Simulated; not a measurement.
In the unnamed program at the HSE06 level (PAW), TiPbO₃ in the cubic perovskite structure (Pm-3m) relaxes to a = 3.923 Å. Pb has 12 nearest neighbours from 2.77 Å (cuboctahedral); Ti has 6 nearest neighbours from 1.96 Å (octahedral).

It is gapped at this level: 2.72 eV (smallest direct gap 2.73 eV). The valence maximum lies at X and the conduction minimum at Γ. Gap from HSE06 with spin–orbit coupling: 2.67 eV (at the special points and the edges found without it).

The bulk modulus is 197 GPa. Bader charges are Pb +1.49, Ti +2.43, O -1.30 e.

From experiment, for comparison: a (Å) 3.930 [extrapolated to 0 K from the high-temperature cubic phase, since the crystal is tetragonal when cold; as given in D. I. Bilc, R. Orlando, R. Shaltaf et al., Physical Review B (2008), arXiv:0805.0753] against 3.923. The calculation is for a static lattice.

This is a known high-temperature phase of the composition, computed here at zero pressure and temperature. The HSE06 relaxation kept the symmetry of its start; whether a distortion lowers the energy is not shown. The run is not spin-polarised. The hybrid was solved on a coarse mesh, the path and, where they were found, the r²SCAN edge points; its band edges are the extreme levels among these. Spin–orbit coupling is left out wherever it is not named.

Potentials: the later of the program's two PAW sets.
